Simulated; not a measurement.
# C3H5NO: single points with varied inputs

How do the results and run time of C3H5NO respond when the settings are drawn wide?

Computed with an electronic-structure code, Gaussian basis. Level: the settings change from run to run.

### 1 The molecule

The geometry comes from an earlier relaxation with PBE0-D4 in a triple-zeta def2 set; it is a stationary point, not always the lowest conformer.

SMILES `CC(=N)C=O`, 10 atoms, charge 0, spin multiplicity 1.

Atoms are counted from 1 here; the program's logs count them from 0.

Bond lengths: C1–C2 1.490 Å, C1–H6 1.095 Å, C1–H7 1.088 Å, C1–H8 1.095 Å, C2–N3 1.264 Å, C2–C4 1.515 Å, N3–H9 1.026 Å, C4–O5 1.199 Å, C4–H10 1.110 Å. Angles: C2–C1–H6 110.7°, C2–C1–H7 110.2°, C2–C1–H8 110.6°, H6–C1–H7 109.3°, H6–C1–H8 106.7°, H7–C1–H8 109.3°, C1–C2–N3 122.6°, C1–C2–C4 116.9°, N3–C2–C4 120.5°, C2–N3–H9 108.7°, C2–C4–O5 122.5°, C2–C4–H10 116.3°, O5–C4–H10 121.2°.

As a file:

```xyz
10
C3H5NO
C    -0.4173   -0.5028    1.1389
C     0.1887    0.3312    0.0632
N     0.7718    1.4282    0.2984
C     0.0789   -0.1926   -1.3542
O     0.5293    0.3977   -2.2957
H     0.0298   -1.5019    1.1510
H    -0.2692   -0.0306    2.1080
H    -1.4892   -0.6389    0.9633
H     1.1057    1.8208   -0.5884
H    -0.4455   -1.1623   -1.4817
```

### 2 MP2/ANO-RCC-VTZP

Set apart from the defaults: multiplicity 3, a point charge of 1.00 e beside it.

in.yaml

```yaml
crystal:
  periodic: [false, false, false]
  atoms:
    - {symbol: C, position_ang: [-0.417267, -0.502787, 1.138939]}
    - {symbol: C, position_ang: [0.188744, 0.331245, 0.063203]}
    - {symbol: N, position_ang: [0.771821, 1.428201, 0.298396]}
    - {symbol: C, position_ang: [0.078942, -0.192638, -1.354192]}
    - {symbol: O, position_ang: [0.529336, 0.397725, -2.295730]}
    - {symbol: H, position_ang: [0.029815, -1.501891, 1.151005]}
    - {symbol: H, position_ang: [-0.269233, -0.030610, 2.108002]}
    - {symbol: H, position_ang: [-1.489181, -0.638924, 0.963302]}
    - {symbol: H, position_ang: [1.105678, 1.820842, -0.588370]}
    - {symbol: H, position_ang: [-0.445455, -1.162262, -1.481655]}
basis:
  gaussian: {orbitals: ANO-RCC-VTZP, point_charges: [{charge: 1.00, position_ang: [3.970, 0.247, -0.831]}]}
magnetization: {spin_polarized: true, initial_magnetization: 2}
hamiltonian: {xc: {name: HF}}
correlation: {method: mp2}
output: {forces: true}
```

On the command line:

```sh
> dft run in.yaml --threads 2 --pin off --events-out ev --progress --plain --max-ram 4352MiB
```

What it wrote:

```text
Functional definition: HF
  name "HF"
  cite "Fock, Z. Phys. 61, 126 (1930) doi:10.1007/BF01340294"
  parent pbe
  exchange = exact_x
  correlation = 0
1276 factors; integrals over basis functions are off by at most 1.2e-3 eV
mean field evaluation 1: about -6686.8651 eV, gradient 3.0e1 eV
mean field evaluation 2: about -6687.0121 eV, gradient 3.0e1 eV
mean field evaluation 4: about -6691.2766 eV, gradient 4.5e0 eV
mean field evaluation 8: about -6691.4292 eV, gradient 1.8e0 eV
mean field evaluation 16: about -6692.7596 eV, gradient 6.3e-3 eV
mean field evaluation 32: about -6691.2452 eV, gradient 4.6e0 eV
mean field evaluation 64: about -6691.1940 eV, gradient 5.3e-1 eV
mean field evaluation 96: about -6691.3565 eV, gradient 3.4e-6 eV
mean field -6692.75956993 eV, -245.9543776797 hartree, gradient 2.0e-6 eV, S^2 2.104577; 6 other end points of the search recorded, 0 dependent functions left out
5 core orbitals not correlated: weight in the atoms' cores, before any rotation towards them, 1.000 or more for the frozen orbitals, at most 0.000 for the correlated occupied ones
reference -6692.75956993 eV, -245.9543776797 hartree; 15, 13 occupied and 200, 202 virtual orbitals, 1276 factors
second order -23.48754233 eV of doubles, -0.00000000 eV of singles
the calculation of the forces begins
Total energy: -6716.24711227 eV, -246.8175289400 hartree
Relativity: scalar
Atom 0 at    -0.417267    -0.502787     1.138939 Å, force    -0.282615    -0.466773    -0.013005 eV/Å
Atom 1 at     0.188744     0.331245     0.063203 Å, force     0.006542    -0.144884    -1.347590 eV/Å
Atom 2 at     0.771821     1.428201     0.298396 Å, force     0.845014     0.215003    -0.132273 eV/Å
Atom 3 at     0.078942    -0.192638    -1.354192 Å, force    -2.395476    -3.125174     5.278772 eV/Å
Atom 4 at     0.529336     0.397725    -2.295730 Å, force     1.868361     2.307992    -3.966691 eV/Å
Atom 5 at     0.029815    -1.501891     1.151005 Å, force    -0.047076     0.165003     0.004660 eV/Å
Atom 6 at    -0.269233    -0.030610     2.108002 Å, force     0.034957     0.059743    -0.194795 eV/Å
Atom 7 at    -1.489181    -0.638924     0.963302 Å, force     0.189360     0.089628     0.029432 eV/Å
Atom 8 at     1.105678     1.820842    -0.588370 Å, force    -0.259669     0.269686     0.439106 eV/Å
Atom 9 at    -0.445455    -1.162262    -1.481655 Å, force     0.246672     0.513699    -0.220387 eV/Å
Dipole moment:    -0.613638    -0.649918    -0.142068 e Å
```

Run time: 63 s. Hardware: 2 threads of Intel Xeon 6975P-C, shared host; peak memory 0.99 GiB.

Largest force 6.586 eV/Å, dipole 4.35 D, ⟨S²⟩ 2.105. The spin excess of 0.10 shows a contaminated determinant.

### 3 B97/cc-pVTZ-DK

Set apart from the defaults: a grid of angular degree 11.

in.yaml, as its differences from that of step 2:

```diff
@@ -14,6 +14,3 @@
 basis:
-  gaussian: {orbitals: ANO-RCC-VTZP, point_charges: [{charge: 1.00, position_ang: [3.970, 0.247, -0.831]}]}
-magnetization: {spin_polarized: true, initial_magnetization: 2}
-hamiltonian: {xc: {name: HF}}
-correlation: {method: mp2}
-output: {forces: true}
+  gaussian: {orbitals: cc-pVTZ-DK, final_grid: {core_spheres: 5, valence_spheres: 4, degree: 11}}
+hamiltonian: {xc: {name: B97}}
```

The command is unchanged.

What it wrote:

```text
Functional definition: B97
  name "B97"
  cite "Becke, J. Chem. Phys. 107, 8554 (1997) doi:10.1063/1.475007"
  parameter cx = 0.1943
  parameter cx0 = 0.8094
  parameter cx1 = 0.5073
  parameter cx2 = 0.7481
  parameter css0 = 0.1737
  parameter css1 = 2.3487
  parameter css2 = -2.4868
  parameter cos0 = 0.9454
  parameter cos1 = 0.7471
  parameter cos2 = -4.5961
  exchange = spin_sum(e_x_unif_s*poly(b97_u_x, cx0, cx1, cx2)) + cx*exact_x
  correlation = spin_sum(e_c_pw_same_spin*poly(b97_u_same, css0, css1, css2))
      + integral(e_c_pw_opposite_spin*poly(b97_u_opposite, cos0, cos1, cos2))
1140 factors; their error is unknown
mean field evaluation 1: about -6724.0002 eV, gradient 6.5e1 eV
mean field evaluation 2: about -6716.0456 eV, gradient 9.0e1 eV
mean field evaluation 4: about -6732.2228 eV, gradient 4.6e0 eV
mean field evaluation 8: about -6732.2273 eV, gradient 1.8e0 eV
mean field evaluation 16: about -6732.2192 eV, gradient 1.5e-4 eV
mean field -6732.21916306 eV, -247.4044909805 hartree, gradient 3.5e-5 eV, S^2 0.000000; 0 other end points of the search recorded, 0 dependent functions left out
reference -6732.21917484 eV, -247.4044914131 hartree; 19, 19 occupied and 201, 201 virtual orbitals, 1140 factors
Total energy: -6732.21917484 eV, -247.4044914131 hartree
Relativity: scalar
```

Wall time 2.9 s (2 threads of Intel Xeon 6975P-C, shared host).

### 4 rPW86-PBE/def2-SVPD

Options: D4 dispersion, high accuracy.

in.yaml, as its differences from that of step 3:

```diff
@@ -14,3 +14,5 @@
 basis:
-  gaussian: {orbitals: cc-pVTZ-DK, final_grid: {core_spheres: 5, valence_spheres: 4, degree: 11}}
-hamiltonian: {xc: {name: B97}}
+  gaussian: {orbitals: def2-SVPD}
+hamiltonian: {xc: {name: rPW86-PBE}, dispersion: d4}
+accuracy: high
+output: {forces: true}
```

The command is unchanged.

What it wrote:

```text
Functional definition: rPW86-PBE
  name "rPW86-PBE"
  cite "Murray, Lee & Langreth, J. Chem. Theory Comput. 5, 2754 (2009) doi:10.1021/ct900365q"
  cite "Perdew, Burke & Ernzerhof, Phys. Rev. Lett. 77, 3865 (1996) doi:10.1103/PhysRevLett.77.3865"
  parent pbe
  exchange = rpw86_x
  correlation = pbe_c
2944 factors; integrals over basis functions are off by at most 3.0e-9 eV
mean field evaluation 1: about -6726.8674 eV, gradient 7.3e1 eV
mean field evaluation 2: about -6698.2099 eV, gradient 1.3e2 eV
mean field evaluation 4: about -6738.0337 eV, gradient 8.3e0 eV
mean field evaluation 8: about -6738.1908 eV, gradient 5.9e-1 eV
mean field evaluation 16: about -6738.1872 eV, gradient 3.8e-5 eV
mean field -6738.18718104 eV, -247.6238115958 hartree, gradient 2.0e-8 eV, S^2 0.000000; 0 other end points of the search recorded, 0 dependent functions left out
the calculation of the forces begins
reference -6738.18719542 eV, -247.6238121245 hartree; 19, 19 occupied and 124, 124 virtual orbitals, 2944 factors
Total energy: -6738.38360090 eV, -247.6310298927 hartree
Atom 0 at    -0.417267    -0.502787     1.138939 Å, force    -0.002701     0.010345     0.075450 eV/Å
Atom 1 at     0.188744     0.331245     0.063203 Å, force    -0.424880    -0.779479    -0.080826 eV/Å
Atom 2 at     0.771821     1.428201     0.298396 Å, force     0.495271     1.009762     0.541707 eV/Å
Atom 3 at     0.078942    -0.192638    -1.354192 Å, force    -0.437538    -0.573773     0.896484 eV/Å
Atom 4 at     0.529336     0.397725    -2.295730 Å, force     0.629619     0.807291    -1.388205 eV/Å
Atom 5 at     0.029815    -1.501891     1.151005 Å, force     0.149526    -0.397545     0.005167 eV/Å
Atom 6 at    -0.269233    -0.030610     2.108002 Å, force     0.047501     0.167364     0.375645 eV/Å
Atom 7 at    -1.489181    -0.638924     0.963302 Å, force    -0.411901    -0.079259    -0.064843 eV/Å
Atom 8 at     1.105678     1.820842    -0.588370 Å, force     0.188164     0.263596    -0.314944 eV/Å
Atom 9 at    -0.445455    -1.162262    -1.481655 Å, force    -0.233060    -0.428303    -0.045636 eV/Å
Dipole moment:    -0.278561    -0.457581     0.175511 e Å
```

Run time: 17 s. Hardware: 2 threads of Intel Xeon 6975P-C, shared host; peak memory 0.66 GiB.

Largest force 1.725 eV/Å, dipole 2.71 D.

### 5 PBE0-DH/6-31G*

Set apart from the defaults: charge -1, multiplicity 2, atoms shaken by 0.08 Å.

in.yaml

```yaml
crystal:
  periodic: [false, false, false]
  atoms:
    - {symbol: C, position_ang: [-0.386442, -0.601666, 1.103016]}
    - {symbol: C, position_ang: [0.119447, 0.380380, 0.007430]}
    - {symbol: N, position_ang: [0.758063, 1.310337, 0.424109]}
    - {symbol: C, position_ang: [0.028168, -0.201275, -1.473753]}
    - {symbol: O, position_ang: [0.565505, 0.451756, -2.226001]}
    - {symbol: H, position_ang: [-0.009739, -1.662269, 1.330397]}
    - {symbol: H, position_ang: [-0.358834, -0.103008, 2.044008]}
    - {symbol: H, position_ang: [-1.606727, -0.757082, 0.946934]}
    - {symbol: H, position_ang: [1.164666, 1.763400, -0.644995]}
    - {symbol: H, position_ang: [-0.464236, -0.998783, -1.406856]}
basis:
  gaussian: {orbitals: "6-31G*"}
total_charge: -1
magnetization: {spin_polarized: true, initial_magnetization: 1}
hamiltonian: {xc: {name: PBE0-DH}}
```

Launched as before.

What it wrote:

```text
Functional definition: PBE0-DH
  name "PBE0-DH"
  cite "Brémond & Adamo, J. Chem. Phys. 135, 024106 (2011) doi:10.1063/1.3604569"
  cite "Perdew, Burke & Ernzerhof, Phys. Rev. Lett. 77, 3865 (1996) doi:10.1103/PhysRevLett.77.3865"
  parameter a = 1/2
  parameter c = 1/8
  exchange = (1 - a)*pbe_x + a*exact_x
  correlation = (1 - c)*pbe_c + c*(mp2_os + mp2_ss)
857 factors; integrals over basis functions are off by at most 7.6e-4 eV
mean field evaluation 1: about -6711.0126 eV, gradient 2.3e1 eV
mean field evaluation 2: about -6711.0103 eV, gradient 2.3e1 eV
mean field evaluation 4: about -6713.2654 eV, gradient 3.0e0 eV
mean field evaluation 8: about -6713.3205 eV, gradient 2.9e-1 eV
mean field evaluation 16: about -6713.3221 eV, gradient 1.8e-3 eV
mean field -6713.32209198 eV, -246.7100364271 hartree, gradient 5.2e-6 eV, S^2 0.761683; 0 other end points of the search recorded, 0 dependent functions left out
5 core orbitals not correlated: weight in the atoms' cores, before any rotation towards them, 1.000 or more for the frozen orbitals, at most 0.000 for the correlated occupied ones
reference -6713.32210340 eV, -246.7100368469 hartree; 15, 14 occupied and 65, 66 virtual orbitals, 857 factors
second order -24.50095386 eV of doubles, -0.00000000 eV of singles
Total energy: -6716.38472263 eV, -246.8225860277 hartree
```

Wall time 2.9 s (2 threads of Intel Xeon 6975P-C, shared host).

⟨S²⟩ 0.762.

### 6 PBE/def2-TZVPP

This run has atoms shaken by 0.15 Å.

in.yaml

```yaml
crystal:
  periodic: [false, false, false]
  atoms:
    - {symbol: C, position_ang: [-0.267636, -0.592883, 1.152565]}
    - {symbol: C, position_ang: [0.372228, 0.396614, 0.121177]}
    - {symbol: N, position_ang: [0.724025, 1.585411, 0.335331]}
    - {symbol: C, position_ang: [0.050833, -0.328169, -1.223951]}
    - {symbol: O, position_ang: [0.515432, 0.303449, -2.346177]}
    - {symbol: H, position_ang: [-0.088852, -1.560238, 1.374304]}
    - {symbol: H, position_ang: [-0.283253, -0.169509, 2.111382]}
    - {symbol: H, position_ang: [-1.390670, -0.373547, 1.121052]}
    - {symbol: H, position_ang: [0.809033, 1.779787, -0.434976]}
    - {symbol: H, position_ang: [-0.360436, -1.157877, -1.483193]}
basis:
  gaussian: {orbitals: def2-TZVPP}
hamiltonian: {xc: {name: PBE}}
output: {forces: true}
```

Launched as before.

What it wrote:

```text
Functional definition: PBE
  name "PBE"
  cite "Perdew, Burke & Ernzerhof, Phys. Rev. Lett. 77, 3865 (1996) doi:10.1103/PhysRevLett.77.3865"
  parent pbe
  parameter kappa = 0.804
  parameter beta = 0.06672455060314922
  exchange = pbe_x(kappa = kappa, mu = beta*pi^2/3)
  correlation = pbe_c(beta = beta)
1141 factors; their error is unknown
mean field evaluation 1: about -6705.3685 eV, gradient 8.2e1 eV
mean field evaluation 2: about -6639.0725 eV, gradient 1.5e2 eV
mean field evaluation 4: about -6711.0910 eV, gradient 5.9e1 eV
mean field evaluation 8: about -6718.8079 eV, gradient 1.5e0 eV
mean field evaluation 16: about -6718.7911 eV, gradient 1.1e-2 eV
mean field -6718.79114317 eV, -246.9110203514 hartree, gradient 2.0e-5 eV, S^2 0.000000; 0 other end points of the search recorded, 0 dependent functions left out
the calculation of the forces begins
reference -6718.79117840 eV, -246.9110216461 hartree; 19, 19 occupied and 206, 206 virtual orbitals, 1141 factors
Total energy: -6718.79117840 eV, -246.9110216461 hartree
Atom 0 at    -0.267636    -0.592883     1.152565 Å, force    -2.117979     5.191129    -0.110661 eV/Å
Atom 1 at     0.372228     0.396614     0.121177 Å, force    -3.201852    -5.709424     1.381778 eV/Å
Atom 2 at     0.724025     1.585411     0.335331 Å, force    -2.022101    -5.650951    17.866674 eV/Å
Atom 3 at     0.050833    -0.328169    -1.223951 Å, force     6.868733    10.965576    -4.519240 eV/Å
Atom 4 at     0.515432     0.303449    -2.346177 Å, force    -2.143409    -2.696927     4.905671 eV/Å
Atom 5 at    -0.088852    -1.560238     1.374304 Å, force     0.991946    -3.642162    -0.518671 eV/Å
Atom 6 at    -0.283253    -0.169509     2.111382 Å, force     1.122905     1.162885     2.067366 eV/Å
Atom 7 at    -1.390670    -0.373547     1.121052 Å, force     0.723464    -0.872413    -1.071810 eV/Å
Atom 8 at     0.809033     1.779787    -0.434976 Å, force     2.918358     7.165285   -19.573945 eV/Å
Atom 9 at    -0.360436    -1.157877    -1.483193 Å, force    -3.140064    -5.912998    -0.427164 eV/Å
Dipole moment:    -0.323945    -0.504287     0.301572 e Å
```

Wall time 2.5 s (2 threads of Intel Xeon 6975P-C, shared host).

Largest force 21.048 eV/Å, dipole 3.22 D.

(Continued in part 2 of 2.)
